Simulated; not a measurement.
# AlP (singlet): correlated methods under varied settings at distance Al1–P2 = 7.191 Å

Aim: run AlP (singlet) at one geometry under a spread of methods and options, and see what each costs and gives.

Method: the settings change from run to run; program: unnamed code, Gaussian basis.

22 further runs of the same task are left out: 16 that didn't finish, 6 set aside as unsound or not needed.

### Step 1. The system

The geometry derives from a PBE0/def2-TZVP stationary point (not a proven minimum). One bond is set to the value named and the two fragments are kept rigid.

2 atoms, charge 0, spin multiplicity 1.

Atoms are counted from 1 here; the program's logs count them from 0.

No contacts short enough for the rule that draws bonds.

### Step 2. MRCISD+Q(4,5)/6-31G*

Input file in.yaml:

```yaml
crystal:
  periodic: [false, false, false]
  atoms:
    - {symbol: Al, position_ang: [0.000000, 0.000000, 0.000000]}
    - {symbol: P, position_ang: [0.000000, 0.000000, 7.191000]}
basis:
  gaussian: {orbitals: "6-31G*"}
correlation: {method: fic_mrcisd_q, electrons: outside_noble_gas, active_space: {window: {electrons: 4, orbitals: 5}}}
scf: {lower_state_search: light}
```

Launch:

```
dft run in.yaml --threads 1 --pin off --events-out ev --progress --plain --max-ram 2393MiB
```

Standard output, shortened:

```text
Functional definition: HF
  name "HF"
  cite "Fock, Z. Phys. 61, 126 (1930) doi:10.1007/BF01340294"
  parent pbe
[...]
330 factors; integrals over basis functions are off by at most 1.2e-4 eV
[...]
mean field -15846.44747274 eV, -582.3462035154 hartree, gradient 8.0e-7 eV, S^2 0.000000; 14 other end points of the search recorded, 0 dependent functions left out; unrestricted orbitals would lower it
reference -15846.44747274 eV, -582.3462035154 hartree; 14, 14 occupied and 24, 24 virtual orbitals, 330 factors
state -15849.97500818 eV, -582.4758380516 hartree
contracted CI cycle   1: correlation 0.00000000 eV, 0.0000000000 hartree, residual 1.13e1 eV
contracted CI cycle   2: correlation -3.02592222 eV, -0.1112005904 hartree, residual 1.97e0 eV
contracted CI cycle   3: correlation -3.12733547 eV, -0.1149274587 hartree, residual 4.68e-1 eV
contracted CI cycle   4: correlation -3.13320511 eV, -0.1151431639 hartree, residual 1.01e-1 eV
contracted CI cycle   5: correlation -3.13345320 eV, -0.1151522813 hartree, residual 2.22e-2 eV
contracted CI cycle   6: correlation -3.13346328 eV, -0.1151526517 hartree, residual 5.14e-3 eV
contracted CI cycle   7: correlation -3.13346381 eV, -0.1151526712 hartree, residual 1.38e-3 eV
contracted CI cycle   8: correlation -3.13346385 eV, -0.1151526727 hartree, residual 4.05e-4 eV
state -15849.97500818 eV, -582.4758380516 hartree; corrected -15853.40772467 eV, -582.6019880559 hartree
state -15849.97384073 eV, -582.4757951486 hartree
[...]
contracted CI cycle   3: correlation -2.78793476 eV, -0.1024547128 hartree, residual 8.47e-1 eV
contracted CI cycle   4: correlation -2.81132328 eV, -0.1033142248 hartree, residual 5.76e-1 eV
contracted CI cycle   5: correlation -2.83278906 eV, -0.1041030779 hartree, residual 6.43e-1 eV
contracted CI cycle   6: correlation -2.86304604 eV, -0.1052150014 hartree, residual 5.08e-1 eV
contracted CI cycle   7: correlation -2.87241209 eV, -0.1055591973 hartree, residual 1.69e-1 eV
contracted CI cycle   8: correlation -2.87318311 eV, -0.1055875316 hartree, residual 5.00e-2 eV
contracted CI cycle   9: correlation -2.87325265 eV, -0.1055900873 hartree, residual 1.59e-2 eV
contracted CI cycle  10: correlation -2.87325936 eV, -0.1055903340 hartree, residual 6.21e-3 eV
contracted CI cycle  11: correlation -2.87326039 eV, -0.1055903717 hartree, residual 2.38e-3 eV
contracted CI cycle  12: correlation -2.87326062 eV, -0.1055903803 hartree, residual 1.61e-3 eV
contracted CI cycle  13: correlation -2.87326077 eV, -0.1055903858 hartree, residual 1.45e-3 eV
contracted CI cycle  14: correlation -2.87326085 eV, -0.1055903887 hartree, residual 9.44e-4 eV
contracted CI cycle  15: correlation -2.87326088 eV, -0.1055903898 hartree, residual 6.16e-4 eV
contracted CI cycle  16: correlation -2.87326089 eV, -0.1055903902 hartree, residual 2.96e-4 eV
state -15849.93450896 eV, -582.4743497329 hartree; corrected -15853.19535914 eV, -582.5941837668 hartree
state -15849.97480052 eV, -582.4758304203 hartree; corrected -15853.40883125 eV, -582.6020287222 hartree
WARN: the results are in doubt because another end's mean lies 0.000 eV lower, and its corrected mean 0.001 eV higher
Total energy: -15853.40883125 eV, -582.6020287222 hartree
In doubt: another end's mean lies 0.000 eV lower, and its corrected mean 0.001 eV higher
```

Wall time 11 s (1 thread of Arm Neoverse V2, shared host).

From the report: 52 determinants; active occupations 1.08, 1.03, 0.97, 0.92, 0.00. The program marks this result as in doubt; its last lines say why.

### Step 3. CCSDT(Q) on RHF/6-31G

Input file in.yaml:

```yaml
crystal:
  periodic: [false, false, false]
  atoms:
    - {symbol: Al, position_ang: [0.000000, 0.000000, 0.000000]}
    - {symbol: P, position_ang: [0.000000, 0.000000, 7.191000]}
basis:
  gaussian: {orbitals: 6-31G}
magnetization: {spin_polarized: false}
correlation: {method: ccsdt_q, electrons: all}
scf: {lower_state_search: off}
```

Same command.

Standard output, shortened:

```text
Functional definition: HF
  name "HF"
  cite "Fock, Z. Phys. 61, 126 (1930) doi:10.1007/BF01340294"
  parent pbe
[...]
464 factors; integrals over basis functions are off by at most 5.9e-8 eV
[...]
mean field -15846.40011894 eV, -582.3444632953 hartree, gradient 1.5e-6 eV, S^2 0.000000; 0 other end points of the search recorded, 0 dependent functions left out
reference -15846.40011894 eV, -582.3444632953 hartree; 14, 14 occupied and 12, 12 virtual orbitals, 464 factors
second order -3.30961869 eV of doubles, -0.00000000 eV of singles
cycle   1  -2.53271225 eV  change   -7.5e-1 eV  update   1.7e-1
[...]
cycle  93  -4.96203472 eV  change   -3.3e-8 eV  update   3.3e-7
perturbative correction -0.02732152 eV, -0.0010040474 hartree
WARN: these amplitudes may be one of several solutions (largest doubles amplitude 1.25, level shift 5.61 eV)
Total energy: -15851.38947518 eV, -582.5278187551 hartree
Checks for a lower state left out: stability, starts, cluster_reference, orbital_swaps, neighbouring_geometries, increment
```

Run time: 21 s. Hardware: 1 thread of Arm Neoverse V2, shared host; peak memory 0.26 GiB.

From the report: correlation -4.9894 eV; T1 0.103; largest double amplitude 1.25. The report flags that the cluster equations may have other roots.

### Step 4. CCSD(T) on RHF/6-31G

in.yaml, as its differences from that of step 3:

```diff
@@ -8,3 +8,2 @@
 magnetization: {spin_polarized: false}
-correlation: {method: ccsdt_q, electrons: all}
-scf: {lower_state_search: off}
+correlation: {method: ccsd_t, electrons: all}
```

The command is unchanged.

Standard output, shortened:

```text
Functional definition: HF
  name "HF"
  cite "Fock, Z. Phys. 61, 126 (1930) doi:10.1007/BF01340294"
  parent pbe
[...]
278 factors; integrals over basis functions are off by at most 1.8e-4 eV
[...]
mean field -15846.40012808 eV, -582.3444636310 hartree, gradient 1.5e-6 eV, S^2 0.000000; 17 other end points of the search recorded, 0 dependent functions left out; unrestricted orbitals would lower it
determinant -15846.40012808 eV, -582.3444636310 hartree, with singles and doubles -15850.08440355 eV, -582.4798582574 hartree
determinant -15846.31051538 eV, -582.3411704250 hartree, with singles and doubles -15849.99528838 eV, -582.4765833353 hartree
determinant -15846.25698760 eV, -582.3392033156 hartree, with singles and doubles -15849.99632170 eV, -582.4766213091 hartree
determinant -15845.65762849 eV, -582.3171772745 hartree, with no singles and doubles
determinant -15845.55364453 eV, -582.3133559346 hartree, with no singles and doubles
determinant -15846.40012808 eV, -582.3444636310 hartree, with singles and doubles -15851.07029452 eV, -582.5160890824 hartree
determinant -15846.31051538 eV, -582.3411704250 hartree, with singles and doubles -15851.07067976 eV, -582.5161032395 hartree
determinant -15846.25698760 eV, -582.3392033156 hartree, with singles and doubles -15851.06961265 eV, -582.5160640240 hartree
[...]
unrestricted determinant -15850.52646591 eV, -582.4961037496 hartree, S^2 2.0000
reference -15846.40012808 eV, -582.3444636310 hartree; 14, 14 occupied and 12, 12 virtual orbitals, 278 factors
second order -3.30957402 eV of doubles, -0.00000000 eV of singles
cycle   1  -2.53271448 eV  change   -7.5e-1 eV  update   1.6e-1
[...]
cycle  32  -4.67017079 eV  change   -1.5e-5 eV  update   7.7e-6
perturbative correction -0.92470693 eV, -0.0339823527 hartree
WARN: these amplitudes may be one of several solutions (largest doubles amplitude 1.17, level shift 5.61 eV)
Total energy: -15851.99500579 eV, -582.5500715946 hartree
```

Run time: 3.1 s. Hardware: 1 thread of Arm Neoverse V2, shared host.

From the report: correlation -5.5949 eV; T1 0.099; largest double amplitude 1.17. The report flags that the cluster equations may have other roots.

### Step 5. NEVPT2(6,4)/6-31G

in.yaml, as its differences from that of step 4:

```diff
@@ -7,3 +7,3 @@
   gaussian: {orbitals: 6-31G}
-magnetization: {spin_polarized: false}
-correlation: {method: ccsd_t, electrons: all}
+correlation: {method: sc_nevpt2, electrons: outside_noble_gas, active_space: {window: {electrons: 6, orbitals: 4}}}
+scf: {lower_state_search: light}
```

The command is unchanged.

Standard output, shortened:

```text
Functional definition: HF
  name "HF"
  cite "Fock, Z. Phys. 61, 126 (1930) doi:10.1007/BF01340294"
  parent pbe
[...]
278 factors; integrals over basis functions are off by at most 1.8e-4 eV
[...]
mean field -15846.40012808 eV, -582.3444636310 hartree, gradient 1.5e-6 eV, S^2 0.000000; 14 other end points of the search recorded, 0 dependent functions left out; unrestricted orbitals would lower it
reference -15846.40012808 eV, -582.3444636310 hartree; 14, 14 occupied and 12, 12 virtual orbitals, 278 factors
state -15849.27167286 eV, -582.4499909554 hartree
state -15849.27167286 eV, -582.4499909554 hartree; corrected -15850.16177988 eV, -582.4827017851 hartree
WARN: 2 active orbitals are nearly empty or full. The corrections depend on them more than the energy does, and are more stable in an active space without them
Total energy: -15850.16177988 eV, -582.4827017851 hartree
```

Run time: 1.4 s. Hardware: 1 thread of Arm Neoverse V2, shared host.

From the report: 16 determinants; active occupations 2.00, 2.00, 1.00, 1.00. 

### Step 6. CCSDT(Q) on RHF/6-31G

Input file in.yaml:

```yaml
crystal:
  periodic: [false, false, false]
  atoms:
    - {symbol: Al, position_ang: [0.000000, 0.000000, 0.000000]}
    - {symbol: P, position_ang: [0.000000, 0.000000, 7.191000]}
basis:
  gaussian: {orbitals: 6-31G}
magnetization: {spin_polarized: false}
correlation: {method: ccsdt_q, electrons: valence}
```

Same command.

Standard output, shortened:

```text
Functional definition: HF
  name "HF"
  cite "Fock, Z. Phys. 61, 126 (1930) doi:10.1007/BF01340294"
  parent pbe
[...]
464 factors; integrals over basis functions are off by at most 5.9e-8 eV
[...]
mean field -15846.40011894 eV, -582.3444632953 hartree, gradient 1.5e-6 eV, S^2 0.000000; 17 other end points of the search recorded, 0 dependent functions left out; unrestricted orbitals would lower it
[...]
determinant -15846.40011894 eV, -582.3444632953 hartree, with singles and doubles -15849.92201442 eV, -582.4738905669 hartree
determinant -15846.31051608 eV, -582.3411704509 hartree, with singles and doubles -15849.83301604 eV, -582.4706199368 hartree
determinant -15846.25698769 eV, -582.3392033187 hartree, with singles and doubles -15849.83420206 eV, -582.4706635223 hartree
determinant -15845.65762844 eV, -582.3171772725 hartree, with no singles and doubles
[...]
determinant -15846.31051608 eV, -582.3411704509 hartree, with singles and doubles -15850.92458765 eV, -582.5107344536 hartree
determinant -15846.25698769 eV, -582.3392033187 hartree, with singles and doubles -15850.92379466 eV, -582.5107053117 hartree
[...]
unrestricted determinant -15850.52646868 eV, -582.4961038512 hartree, S^2 2.0000
10 core orbitals not correlated: weight in the atoms' cores, before any rotation towards them, 1.000 or more for the frozen orbitals, at most 0.000 for the correlated occupied ones
reference -15846.40011894 eV, -582.3444632953 hartree; 4, 4 occupied and 12, 12 virtual orbitals, 464 factors
second order -3.12440521 eV of doubles, -0.00000000 eV of singles
cycle   1  -2.36131257 eV  change   -7.5e-1 eV  update   1.7e-1
[...]
cycle  98  -4.78937525 eV  change    1.1e-8 eV  update   1.7e-7
perturbative correction -0.02375917 eV, -0.0008731334 hartree
WARN: these amplitudes may be one of several solutions (largest doubles amplitude 1.25, level shift 5.61 eV)
Total energy: -15851.21325336 eV, -582.5213427227 hartree
```

Wall time 4 s (1 thread of Arm Neoverse V2, shared host).

From the report: correlation -4.8131 eV; T1 0.193; largest double amplitude 1.25. The report flags that the cluster equations may have other roots.

(Continued in part 2 of 2.)
